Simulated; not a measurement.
For cubic perovskite BaTiO3 (cubic high-temperature phase), PBE-D4 (PAW) gives:

```
Item                            Value
---------------------  --------------
lattice constant a            3.996 Å
cohesive energy          6.61 eV/atom
band gap                      1.82 eV
enthalpy of formation  -3.230 eV/atom
```

What does r²SCAN+rVV10 (PAW) give for the same quantities?


- lattice constant a: 3.983 Å (drops by 0.3 %)
- cohesive energy: 6.62 eV/atom (is nearly the same)
- band gap: 2.19 eV (goes up by 0.37 eV)
- formation enthalpy: -3.488 eV/atom (moves by -0.258 eV/atom)

For comparison: cohesive energy 6.32 eV/atom (measured, temperature not stated, not stated; as tabulated in Evaestov et al. (2010), arXiv:1010.1170); band gap 3.2 eV (measured, temperature not stated, not corrected to a static lattice; as tabulated in Matsushita et al. (2011), arXiv:1104.2769).

Changes are worked out from the printed values.

Unless a cell is named, each level is at its own relaxed cell (PBE-D4 12.76, r²SCAN+rVV10 12.63 Å³/atom).

Levels without +SOC have no spin–orbit coupling; where heavier elements are present it shifts gaps, mostly down, and can invert bands. Density-functional gaps are differences of (generalised) Kohn–Sham levels.

Caveats: a distance lies near a switch of the dispersion term, which can move the cell (PBE-D4); the relaxation could not lower the start's symmetry, so the cell can be a saddle point above a distorted one (PBE-D4, r²SCAN+rVV10). The program's density-functional and Hartree–Fock values are scalar-relativistic unless marked +SOC, with PAW data made under PBE.
